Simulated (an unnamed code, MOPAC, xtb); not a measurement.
Diatomic NO, multiplicity 2 (the spin of the measured ground state).

Seven points along R, fitted to fifth degree in 1/R; most abundant isotopes. Runs in def2 and cc sets follow the lowest solution found near the PBE0 minimum.

Frozen-core correlation. The state that AM1, PM3, PM6 reach isn't checked.

Run with the unnamed code (Gaussian orbitals); MOPAC for AM1, PM3, PM6 (differences of heats of formation); xtb for the GFN methods. Values without a source in brackets are computed. The GFN methods have no spin term and hold the electronic entropy of 300 K.

D_e counts from each atom's lowest state at the same level, without counterpoise or zero-point energy.

```tsv
level	r_e (Å)	ω_e (cm⁻¹)	ω_e x_e (cm⁻¹)	D_e (eV)	dipole (D)
AM1	1.115	___	8.0	-	-
PM3	1.127	2341	13	-	-
PM6	1.135	2026	7.0	-	-
GFN1-xTB	1.151	1975	11	-	-
r2SCAN/def2-TZVPP	1.148	1959	12	6.60	0.16
PBE0/def2-TZVPP	1.140	2031	12	6.64	0.14
CAM-B3LYP/def2-TZVPP	1.139	2033	12	6.73	0.12
B2PLYP/def2-TZVPP	___	___	7.3	6.65	-
```

**Question.** Fill in the missing entries.

**Answer.** 
- B2PLYP/def2-TZVPP, r_e (Å): 1.152
- B2PLYP/def2-TZVPP, ω_e (cm⁻¹): 1897
- AM1, ω_e (cm⁻¹): 2415

Measured for the ground state: r_e 1.1508 Å, ω_e 1904.1 cm-1, ω_e x_e 14.088 cm-1, B_e 1.7049 cm-1, α_e 0.017542 cm-1 [Irikura, J. Phys. Chem. Ref. Data 36, 389 (2007)]. D_0 6.499 eV [from 0 K enthalpies of formation in NIST CCCBDB]. dipole 0.157 D [compilation of Liu, Meijer and Pérez-Ríos].

The unnamed code is an electronic-structure program.
